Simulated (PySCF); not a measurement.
CH₂Cl₂, triplet, at the geometry of the source list (a higher spin typed on purpose: for a closed-shell molecule this is an excited state); PBE/def2-SV(P) (PySCF).

PySCF was given this input:
```python
from pyscf import gto, scf, dft

mol = gto.Mole()
mol.atom = '''
    Cl   -1.449200    0.862500   -0.041200
    C    -0.002200   -0.155500    0.009000
    Cl    1.473300    0.819800   -0.055700
    H    -0.005700   -0.711500    0.945800
    H    -0.016200   -0.815300   -0.857800
'''
mol.basis = 'def2-sv(p)'
mol.charge = 0
mol.spin = 2
mol.verbose = 4
mol.symmetry = True
mol.build()

mf = dft.UKS(mol)
mf.xc = 'pbe'
mf.kernel()
mf.analyze()
```

### Question
What does PySCF print? Leave out banner, timings and long lists.

### Answer

```
PySCF version 2.14.0

[INPUT] verbose = 4
[INPUT] num. atoms = 5
[INPUT] num. electrons = 42
[INPUT] charge = 0
[INPUT] spin (= nelec alpha-beta = 2S) = 2
[INPUT] symmetry True subgroup None
[INPUT] Mole.unit = angstrom
[INPUT] Symbol           X                Y                Z      unit          X                Y                Z       unit  Magmom
[...]
nuclear repulsion = 134.732516689966
point group symmetry = C1
symmetry origin: [0. 0. 0.]
symmetry axis x: [1. 0. 0.]
symmetry axis y: [0. 1. 0.]
symmetry axis z: [0. 0. 1.]
num. orbitals of irrep A = 54
number of shells = 26
number of NR pGTOs = 104
number of NR cGTOs = 54
basis = def2-sv(p)
ecp = {}

******** <class 'pyscf.dft.uks.UKS'> ********
method = UKS
initial guess = minao
damping factor = 0
level_shift factor = 0
DIIS = <class 'pyscf.scf.diis.CDIIS'>
diis_start_cycle = 1
diis_space = 8
diis_damp = 0
SCF conv_tol = 1e-09
SCF conv_tol_grad = None
SCF max_cycles = 50
direct_scf = True
direct_scf_tol = 1e-13
number electrons alpha = 22  beta = 20
XC library pyscf.dft.libxc version 7.1.2
    S. Lehtola, C. Steigemann, M. J. T. Oliveira, and M. A. L. Marques,  SoftwareX 7, 1–5 (2018)
XC functionals = pbe
    J. P. Perdew, K. Burke, and M. Ernzerhof,  Phys. Rev. Lett. 77, 3865 (1996)
    J. P. Perdew, K. Burke, and M. Ernzerhof,  Phys. Rev. Lett. 78, 1396 (1997)
    J. P. Perdew, K. Burke, and M. Ernzerhof,  Phys. Rev. Lett. 77, 3865 (1996)
    J. P. Perdew, K. Burke, and M. Ernzerhof,  Phys. Rev. Lett. 78, 1396 (1997)
radial grids:
    Treutler-Ahlrichs [JCP 102, 346 (1995); DOI:10.1063/1.469408] (M4) radial grids

becke partition: Becke, JCP 88, 2547 (1988); DOI:10.1063/1.454033
pruning grids: <function nwchem_prune>
grids dens level: 3
symmetrized grids: True
atomic radii adjust function: <function treutler_atomic_radii_adjust>
small_rho_cutoff = 0
Set gradient conv threshold to 3.16228e-05
tot grids = 71496
init E= -959.070811506759

cycle= 1 E= -958.694226557324  delta_E= 0.377  |g|= 0.134  |ddm|= 4.08

cycle= 2 E= -958.663104280286  delta_E= 0.0311  |g|= 0.224  |ddm|= 4.17

cycle= 3 E= -958.70350370331  delta_E= -0.0404  |g|= 0.063  |ddm|= 3.39

cycle= 4 E= -958.705562322017  delta_E= -0.00206  |g|= 0.0339  |ddm|= 0.122

cycle= 5 E= -958.69816188177  delta_E= 0.0074  |g|= 0.0955  |ddm|= 0.384

cycle= 6 E= -958.705458285892  delta_E= -0.0073  |g|= 0.0322  |ddm|= 0.389

cycle= 7 E= -958.706302304692  delta_E= -0.000844  |g|= 0.00497  |ddm|= 0.0916

cycle= 8 E= -958.706318020828  delta_E= -1.57e-05  |g|= 0.00126  |ddm|= 0.0427

cycle= 9 E= -958.706319323465  delta_E= -1.3e-06  |g|= 0.000205  |ddm|= 0.00981

cycle= 10 E= -958.706319354092  delta_E= -3.06e-08  |g|= 4.61e-05  |ddm|= 0.00148

cycle= 11 E= -958.706319355738  delta_E= -1.65e-09  |g|= 2.12e-05  |ddm|= 0.000166

cycle= 12 E= -958.706319356037  delta_E= -2.99e-10  |g|= 7.82e-06  |ddm|= 0.000237

Extra cycle  E= -958.706319356012  delta_E= 2.52e-11  |g|= 1.04e-05  |ddm|= 0.000136
converged SCF energy = -958.706319356012  <S^2> = 2.0014874  2S+1 = 3.0009914
**** SCF Summaries ****
Total Energy =                        -958.706319356012159
Nuclear Repulsion Energy =             134.732516689965763
One-electron Energy =                -1590.605810223563594
Two-electron Energy =                  497.166974177585757
Two-electron Coulomb Energy =          559.395772694243192
DFT Exchange-Correlation Energy =      -62.228798516657434
**** MO energy ****
                             alpha | beta                alpha | beta
[...]
To work with the spin densities directly, `use mulliken_meta_spin()` only printing them here.

 ** Mulliken spin pop alpha/beta on meta-lowdin orthogonal AOs **
 ** Mulliken Spin Density (per AO)  **
spin_pop of  0 Cl 1s        0.00000
spin_pop of  0 Cl 2s       -0.00000
spin_pop of  0 Cl 3s        0.02184
spin_pop of  0 Cl 4s        0.00281
spin_pop of  0 Cl 2px       0.00001
spin_pop of  0 Cl 2py       0.00000
spin_pop of  0 Cl 2pz       0.00002
spin_pop of  0 Cl 3px       0.14081
spin_pop of  0 Cl 3py       0.02611
spin_pop of  0 Cl 3pz       0.41393
spin_pop of  0 Cl 4px       0.00230
spin_pop of  0 Cl 4py       0.00062
spin_pop of  0 Cl 4pz       0.00020
spin_pop of  0 Cl 3dxy      0.00615
spin_pop of  0 Cl 3dyz     -0.00001
spin_pop of  0 Cl 3dz^2     0.00283
spin_pop of  0 Cl 3dxz      0.00005
spin_pop of  0 Cl 3dx2-y2    0.00572
spin_pop of  1 C 1s        0.00001
spin_pop of  1 C 2s        0.26463
spin_pop of  1 C 3s        0.00351
spin_pop of  1 C 2px      -0.00738
spin_pop of  1 C 2py       0.22299
spin_pop of  1 C 2pz       0.06076
spin_pop of  1 C 3px       0.00039
spin_pop of  1 C 3py       0.01223
spin_pop of  1 C 3pz       0.00149
spin_pop of  1 C 3dxy      0.00015
spin_pop of  1 C 3dyz      0.00058
spin_pop of  1 C 3dz^2     0.00173
spin_pop of  1 C 3dxz     -0.00007
spin_pop of  1 C 3dx2-y2    0.00005
spin_pop of  2 Cl 1s        0.00000
spin_pop of  2 Cl 2s       -0.00000
spin_pop of  2 Cl 3s        0.02181
spin_pop of  2 Cl 4s        0.00281
spin_pop of  2 Cl 2px       0.00001
spin_pop of  2 Cl 2py       0.00000
spin_pop of  2 Cl 2pz       0.00002
spin_pop of  2 Cl 3px       0.14409
spin_pop of  2 Cl 3py       0.02257
spin_pop of  2 Cl 3pz       0.41368
spin_pop of  2 Cl 4px       0.00236
spin_pop of  2 Cl 4py       0.00056
spin_pop of  2 Cl 4pz       0.00020
spin_pop of  2 Cl 3dxy      0.00546
spin_pop of  2 Cl 3dyz     -0.00001
spin_pop of  2 Cl 3dz^2     0.00282
spin_pop of  2 Cl 3dxz      0.00007
spin_pop of  2 Cl 3dx2-y2    0.00640
spin_pop of  3 H 1s        0.07369
spin_pop of  3 H 2s        0.02266
spin_pop of  4 H 1s        0.07372
spin_pop of  4 H 2s        0.02266
 ** Mulliken Spin Density (per atom)  **
spin density of  0 Cl =      0.62339
spin density of  1 C =      0.56106
spin density of  2 Cl =      0.62283
spin density of  3 H =      0.09634
spin density of  4 H =      0.09638
 ** Mulliken pop alpha/beta on meta-lowdin orthogonal AOs **
 ** Mulliken pop       alpha | beta **
In total            22.00000 | 20.00000
 ** Mulliken atomic charges   ( Nelec_alpha | Nelec_beta ) **
charge of  0Cl =      0.04923  (     8.78708      8.16369 )
charge of  1C =     -0.35840  (     3.45973      2.89867 )
charge of  2Cl =      0.04918  (     8.78682      8.16399 )
charge of  3H =      0.12999  (     0.48317      0.38683 )
charge of  4H =      0.12999  (     0.48319      0.38682 )
Dipole moment(X, Y, Z, Debye): -0.01084, -0.74738,  0.04309
```
